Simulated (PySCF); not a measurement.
PySCF input (M06-L/def2-TZVPD):

```python
from pyscf import gto, scf, dft

mol = gto.M(
    atom='''
    O    -0.00000000   -0.00000000   -0.55280743
    O     0.00000000    0.00000000    0.55280743
    ''',
    basis='def2-tzvpd',
    charge=1,
    spin=1,
    symmetry='D2h',
    verbose=4,
)

mf = dft.UKS(mol, xc='m06l').density_fit(auxbasis='def2-universal-jkfit')
mf.grids.level = 4
mf.conv_tol = 1e-9
mf.max_cycle = 100
mf.max_memory = 1500
mf.kernel()
if not mf.converged:
    mf = mf.newton()
    mf.kernel(mf.make_rdm1())
mf.analyze()
```

Output:

```
PySCF version 2.14.0

[INPUT] verbose = 4
[INPUT] num. atoms = 2
[INPUT] num. electrons = 15
[INPUT] charge = 1
[INPUT] spin (= nelec alpha-beta = 2S) = 1
[INPUT] symmetry D2h subgroup None
[INPUT] Mole.unit = angstrom
[INPUT] Symbol           X                Y                Z      unit          X                Y                Z       unit  Magmom
[INPUT]  1 O      0.000000000000   0.000000000000  -0.552807430000 AA    0.000000000000   0.000000000000  -1.044654642325 Bohr   0.0
[INPUT]  2 O      0.000000000000   0.000000000000   0.552807430000 AA    0.000000000000   0.000000000000   1.044654642325 Bohr   0.0

nuclear repulsion = 30.6321330547963
point group symmetry = Dooh, use subgroup D2h
symmetry origin: [0. 0. 0.]
symmetry axis x: [1. 0. 0.]
symmetry axis y: [0. 1. 0.]
symmetry axis z: [0. 0. 1.]
num. orbitals of irrep Ag = 18
num. orbitals of irrep B1g = 4
num. orbitals of irrep B2g = 9
num. orbitals of irrep B3g = 9
num. orbitals of irrep Au = 4
num. orbitals of irrep B1u = 18
num. orbitals of irrep B2u = 9
num. orbitals of irrep B3u = 9
number of shells = 28
number of NR pGTOs = 110
number of NR cGTOs = 80
basis = def2-tzvpd
ecp = {}

******** <class 'pyscf.df.df_jk.DFSymAdaptedUKS'> ********
method = DFSymAdaptedUKS
initial guess = minao
damping factor = 0
level_shift factor = 0
DIIS = <class 'pyscf.scf.diis.CDIIS'>
diis_start_cycle = 1
diis_space = 8
diis_damp = 0
SCF conv_tol = 1e-09
SCF conv_tol_grad = None
SCF max_cycles = 100
direct_scf = False
number electrons alpha = 8  beta = 7
XC library pyscf.dft.libxc version 7.1.2
    S. Lehtola, C. Steigemann, M. J. T. Oliveira, and M. A. L. Marques,  SoftwareX 7, 1–5 (2018)
XC functionals = m06l
    Y. Zhao and D. G. Truhlar,  J. Chem. Phys. 125, 194101 (2006)
    Y. Zhao and D. G. Truhlar,  J. Chem. Phys. 125, 194101 (2006)
    Y. Zhao and D. G. Truhlar,  Theor. Chem. Acc. 120, 215 (2008)
radial grids:
    Treutler-Ahlrichs [JCP 102, 346 (1995); DOI:10.1063/1.469408] (M4) radial grids

becke partition: Becke, JCP 88, 2547 (1988); DOI:10.1063/1.454033
pruning grids: <function nwchem_prune>
grids dens level: 4
symmetrized grids: D2h
[...]
beta  HOMO (B3u) = -0.926657458201915  LUMO (B3g) = -0.616406519051316
  HOMO = -0.665080147367  LUMO = -0.636273961732  gap/eV = 0.78386
Extra cycle  E= -149.922803055285  delta_E= -9.09e-12  |g|= 2.69e-06  |ddm|= 6.72e-06
converged SCF energy = -149.922803055285  <S^2> = 0.75220158  2S+1 = 2.0022004
**** SCF Summaries ****
Total Energy =                        -149.922803055285215
Nuclear Repulsion Energy =              30.632133054796320
One-electron Energy =                 -259.325401356262091
Two-electron Energy =                   78.770465246180549
Two-electron Coulomb Energy =           95.426962916041717
DFT Exchange-Correlation Energy =      -16.656497669861167
HOMO-LUMO gap [eV] =                     0.783856237063508
Wave-function symmetry = B2g
alpha occupancy for each irrep:     Ag  B1g  B2g  B3g   Au  B1u  B2u  B3u
                                     3    0    1    0    0    2    1    1
beta  occupancy for each irrep:     Ag  B1g  B2g  B3g   Au  B1u  B2u  B3u
                                     3    0    0    0    0    2    1    1
**** MO energy ****
alpha MO #1 (Ag #1), energy= -19.6393686689645 occ= 1
alpha MO #2 (B1u #1), energy= -19.6391056990982 occ= 1
alpha MO #3 (Ag #2), energy= -1.82669523379298 occ= 1
alpha MO #4 (B1u #2), energy= -1.20752030236171 occ= 1
alpha MO #5 (B3u #1), energy= -1.00293322327222 occ= 1
alpha MO #6 (B2u #1), energy= -0.984369354673422 occ= 1
alpha MO #7 (Ag #3), energy= -0.969982141254583 occ= 1
alpha MO #8 (B2g #1), energy= -0.66508014736659 occ= 1
alpha MO #9 (B3g #1), energy= -0.636273961732114 occ= 0
alpha MO #10 (Ag #4), energy= -0.181332569351341 occ= 0
alpha MO #11 (B1u #3), energy= -0.159359127698082 occ= 0
alpha MO #12 (B3u #2), energy= -0.140479674566721 occ= 0
alpha MO #13 (B2u #2), energy= -0.13621899874991 occ= 0
alpha MO #14 (B1u #4), energy= -0.074695909036862 occ= 0
alpha MO #15 (Ag #5), energy= -0.0704680289889339 occ= 0
alpha MO #16 (B2g #2), energy= -0.0632462758899238 occ= 0
alpha MO #17 (B3g #2), energy= -0.0542384400195609 occ= 0
alpha MO #18 (B1g #1), energy= 0.0462446554189479 occ= 0
alpha MO #19 (Ag #6), energy= 0.0468027148354722 occ= 0
alpha MO #20 (B1u #5), energy= 0.0699497951707926 occ= 0
alpha MO #21 (Ag #7), energy= 0.170939787458749 occ= 0
alpha MO #22 (B2u #3), energy= 0.220605805882624 occ= 0
alpha MO #23 (B3u #3), energy= 0.224539494001264 occ= 0
alpha MO #24 (B1u #6), energy= 0.227248890052858 occ= 0
alpha MO #25 (B3g #3), energy= 0.234581913331804 occ= 0
alpha MO #26 (B2g #3), energy= 0.236523214446033 occ= 0
alpha MO #27 (Au #1), energy= 0.242313472325315 occ= 0
alpha MO #28 (B1u #7), energy= 0.243952959224825 occ= 0
alpha MO #29 (B3u #4), energy= 0.254048100163624 occ= 0
alpha MO #30 (B2u #4), energy= 0.259042585823102 occ= 0
alpha MO #31 (Ag #8), energy= 0.329484287402572 occ= 0
alpha MO #32 (B1u #8), energy= 0.51546399817834 occ= 0
alpha MO #33 (Ag #9), energy= 0.590663287746352 occ= 0
alpha MO #34 (B2g #4), energy= 0.623421582701466 occ= 0
alpha MO #35 (B3g #4), energy= 0.637265685710592 occ= 0
alpha MO #36 (B1u #9), energy= 0.91962224467342 occ= 0
alpha MO #37 (B1g #2), energy= 1.01516089158239 occ= 0
alpha MO #38 (Ag #10), energy= 1.02190558470405 occ= 0
alpha MO #39 (B2u #5), energy= 1.07876794170946 occ= 0
alpha MO #40 (B3u #5), energy= 1.09012893206808 occ= 0
alpha MO #41 (Au #2), energy= 1.40819472816348 occ= 0
alpha MO #42 (B1u #10), energy= 1.41742499721748 occ= 0
alpha MO #43 (Ag #11), energy= 1.59817646136173 occ= 0
alpha MO #44 (B2g #5), energy= 1.79699309324361 occ= 0
alpha MO #45 (B3g #5), energy= 1.80341254879694 occ= 0
alpha MO #46 (B1u #11), energy= 2.05680955194025 occ= 0
alpha MO #47 (B3u #6), energy= 2.10680269930539 occ= 0
alpha MO #48 (B2u #6), energy= 2.13030800502553 occ= 0
alpha MO #49 (Ag #12), energy= 2.43328314211647 occ= 0
alpha MO #50 (B2g #6), energy= 2.68102608161393 occ= 0
alpha MO #51 (B3g #6), energy= 2.70043071362064 occ= 0
alpha MO #52 (Ag #13), energy= 2.8907877953384 occ= 0
alpha MO #53 (B1u #12), energy= 2.89311547313017 occ= 0
alpha MO #54 (B1u #13), energy= 3.77410645426042 occ= 0
alpha MO #55 (B1g #3), energy= 4.14780043033621 occ= 0
alpha MO #56 (Ag #14), energy= 4.14985922372029 occ= 0
alpha MO #57 (B3u #7), energy= 4.35344660539188 occ= 0
alpha MO #58 (B2u #7), energy= 4.35385069131353 occ= 0
alpha MO #59 (B3u #8), energy= 4.46325212714504 occ= 0
alpha MO #60 (B2u #8), energy= 4.46348412160281 occ= 0
alpha MO #61 (Ag #15), energy= 4.83100665970391 occ= 0
alpha MO #62 (B3g #7), energy= 4.84786734617284 occ= 0
alpha MO #63 (B2g #7), energy= 4.84808895400119 occ= 0
alpha MO #64 (Au #3), energy= 5.57151799367874 occ= 0
alpha MO #65 (B1u #14), energy= 5.57711732789647 occ= 0
alpha MO #66 (B1g #4), energy= 5.74316859000144 occ= 0
alpha MO #67 (Ag #16), energy= 5.78388254672002 occ= 0
alpha MO #68 (B2g #8), energy= 5.94599488112137 occ= 0
alpha MO #69 (B3g #8), energy= 5.95091611710877 occ= 0
alpha MO #70 (Au #4), energy= 5.9722776475889 occ= 0
alpha MO #71 (B1u #15), energy= 6.00745246549473 occ= 0
alpha MO #72 (B1u #16), energy= 6.14486388113566 occ= 0
alpha MO #73 (B3u #9), energy= 6.23726675654646 occ= 0
alpha MO #74 (B2u #9), energy= 6.24486174429278 occ= 0
alpha MO #75 (B2g #9), energy= 7.2522609612778 occ= 0
alpha MO #76 (B3g #9), energy= 7.2573363045892 occ= 0
alpha MO #77 (Ag #17), energy= 7.35251765220026 occ= 0
alpha MO #78 (B1u #17), energy= 8.21735754413886 occ= 0
alpha MO #79 (Ag #18), energy= 43.1596928005457 occ= 0
alpha MO #80 (B1u #18), energy= 43.7466449808397 occ= 0
beta  MO #1 (Ag #1), energy= -19.6215545559916 occ= 1
beta  MO #2 (B1u #1), energy= -19.6212969951314 occ= 1
beta  MO #3 (Ag #2), energy= -1.79465081170848 occ= 1
beta  MO #4 (B1u #2), energy= -1.1655343613139 occ= 1
beta  MO #5 (B2u #1), energy= -0.97244173762695 occ= 1
beta  MO #6 (Ag #3), energy= -0.93834631481694 occ= 1
beta  MO #7 (B3u #1), energy= -0.926657458201915 occ= 1
beta  MO #8 (B3g #1), energy= -0.616406519051316 occ= 0
beta  MO #9 (B2g #1), energy= -0.567505170075077 occ= 0
beta  MO #10 (Ag #4), energy= -0.168370309117272 occ= 0
beta  MO #11 (B1u #3), energy= -0.142323474619012 occ= 0
beta  MO #12 (B2u #2), energy= -0.12662923348081 occ= 0
beta  MO #13 (B3u #2), energy= -0.113641119506079 occ= 0
beta  MO #14 (Ag #5), energy= -0.0627764275964751 occ= 0
beta  MO #15 (B1u #4), energy= -0.0462455155496073 occ= 0
beta  MO #16 (B3g #2), energy= -0.0420028788638508 occ= 0
beta  MO #17 (B2g #2), energy= -0.0275172032421883 occ= 0
beta  MO #18 (Ag #6), energy= 0.0541273430083891 occ= 0
beta  MO #19 (B1g #1), energy= 0.0543111958531232 occ= 0
beta  MO #20 (B1u #5), energy= 0.0781231149233719 occ= 0
beta  MO #21 (Ag #7), energy= 0.176151489974984 occ= 0
beta  MO #22 (B2u #3), energy= 0.221646704266309 occ= 0
```
